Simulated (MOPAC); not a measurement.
A run for MOPAC: AM1 on BH3 (SMILES B), a point of a bond scan (R = 1.189 Å).

```
AM1 1SCF PRECISE CHARGE=0 THREADS=1
BH3

B      0.00000000 1     0.00000000 1     0.00000000 1
H     -0.12726275 1     1.18258355 1    -0.00144508 1
H     -0.96039555 1    -0.70151079 1    -0.01499152 1
H      1.08765831 1    -0.48107276 1     0.01643660 1
```

Program output:

```
*******************************************************************************
 **                                                                           **
 **                              MOPAC v23.2.5                                **
 **                                                                           **
 *******************************************************************************
 ** MOPAC's Digital Object Identifier: https://doi.org/10.5281/zenodo.6511958 **
 **                                                                           **
 ** Please cite the open-source release paper for use of this MOPAC version:  **
 ** J. E. Moussa and J. J. P. Stewart (2026)                                  **
 ** MOPAC: An open-source semiempirical molecular orbital program             **
 ** J. Open Source Softw., 11(119), 8025, https://doi.org/10.21105/joss.08025 **
 *******************************************************************************

                              AM1 CALCULATION RESULTS

 *******************************************************************************
 *  AM1        - The AM1 Hamiltonian to be used
 *
 *
 *
 *                 CHARGE ON SYSTEM = 0
 *
 *
 *
 *  PRECISE    - TIGHTER CRITERIA TO BE USED
 *  1SCF       - DO 1 SCF AND THEN STOP
 *  THREADS=1  - MULTI-THREADING NOT USED
 *  T=         - A TIME OF 172800.0 SECONDS REQUESTED
 *  DUMP=N     - RESTART FILE WRITTEN EVERY 7200.0 SECONDS REQUESTED
 *******************************************************************************
AM1 1SCF PRECISE CHARGE=0 THREADS=1
 BH3

   ATOM   CHEMICAL          X               Y               Z
  NUMBER   SYMBOL      (ANGSTROMS)     (ANGSTROMS)     (ANGSTROMS)

     1       B          0.00000000  *   0.00000000  *   0.00000000  *
     2       H         -0.12726275  *   1.18258355  *  -0.00144508  *
     3       H         -0.96039555  *  -0.70151079  *  -0.01499152  *
     4       H          1.08765831  *  -0.48107276  *   0.01643660  *



          CARTESIAN COORDINATES

    NO.       ATOM           X           Y           Z

     1         B          0.0000      0.0000      0.0000
     2         H         -0.1273      1.1826     -0.0014
     3         H         -0.9604     -0.7015     -0.0150
     4         H          1.0877     -0.4811      0.0164

  H: (AM1): M.J.S. DEWAR ET AL, J. AM. CHEM. SOC. 107 3902-3909 (1985)
  B: (AM1): M.J.S. DEWAR ET AL, ORGANOMETALLICS, 7, 513-521 (1988)

           Empirical Formula: H3 B  =     4 atoms



      MOLECULAR POINT GROUP   :   D3h


      RHF CALCULATION, NO. OF DOUBLY OCCUPIED LEVELS = 3


 -------------------------------------------------------------------------------
 AM1 1SCF PRECISE CHARGE=0 THREADS=1
 BH3



     1SCF WAS SPECIFIED, SO BFGS WAS NOT USED
     SCF FIELD WAS ACHIEVED


                              AM1 CALCULATION
                                                       MOPAC v23.2.5 Linux




          FINAL HEAT OF FORMATION =         26.25182 KCAL/MOL =     109.83762 KJ/MOL


          COSMO AREA              =         56.44 SQUARE ANGSTROMS
          COSMO VOLUME            =         39.02 CUBIC ANGSTROMS

          IONIZATION POTENTIAL    =         11.862797 EV
          HOMO LUMO ENERGIES (EV) =        -11.863  1.600
          NO. OF FILLED LEVELS    =          3
          MOLECULAR WEIGHT        =         13.8337         POINT GROUP:  D3h

          MOLECULAR DIMENSIONS (Angstroms)

            Atom       Atom       Distance
            H     4    H     3     2.06012
            H     3    H     2     1.78412
            B     1    H     4     0.00000


          SCF CALCULATIONS        =          1





   ATOM   CHEMICAL          X               Y               Z
  NUMBER   SYMBOL      (ANGSTROMS)     (ANGSTROMS)     (ANGSTROMS)

     1       B          0.00000000  *   0.00000000  *   0.00000000  *
     2       H         -0.12726275  *   1.18258355  *  -0.00144508  *
     3       H         -0.96039555  *  -0.70151079  *  -0.01499152  *
     4       H          1.08765831  *  -0.48107276  *   0.01643660  *

                             CARTESIAN COORDINATES

   1    B        0.000000000     0.000000000     0.000000000
   2    H       -0.127262750     1.182583550    -0.001445080
   3    H       -0.960395550    -0.701510790    -0.014991520
   4    H        1.087658310    -0.481072760     0.016436600


           Empirical Formula: H3 B  =     4 atoms



      MOLECULAR POINT GROUP   :   D3h


                  EIGENVALUES
 -21.76775 -11.86280 -11.86280   1.59993   2.71975   5.75478   5.75478


              NET ATOMIC CHARGES AND DIPOLE CONTRIBUTIONS

  ATOM NO.   TYPE          CHARGE      No. of ELECS.   s-Pop       p-Pop
    1          B           0.292901        2.7071     1.27517     1.43193
    2          H          -0.097634        1.0976     1.09763
    3          H          -0.097634        1.0976     1.09763
    4          H          -0.097634        1.0976     1.09763
 DIPOLE           X         Y         Z       TOTAL
 POINT-CHG.    -0.000    -0.000    -0.000     0.000
 HYBRID        -0.000     0.000     0.000     0.000
 SUM           -0.000    -0.000    -0.000     0.000


          ATOMIC ORBITAL ELECTRON POPULATIONS

     Atom    s        px        py        pz
    1  B   1.27517   0.71580   0.71597   0.00017
    2  H   1.09763
    3  H   1.09763
    4  H   1.09763

 **********************
 *                    *
 * JOB ENDED NORMALLY *
 *                    *
 **********************




 == MOPAC DONE ==
```

The run finished.

Cost: very roughly 0.020 core-seconds.
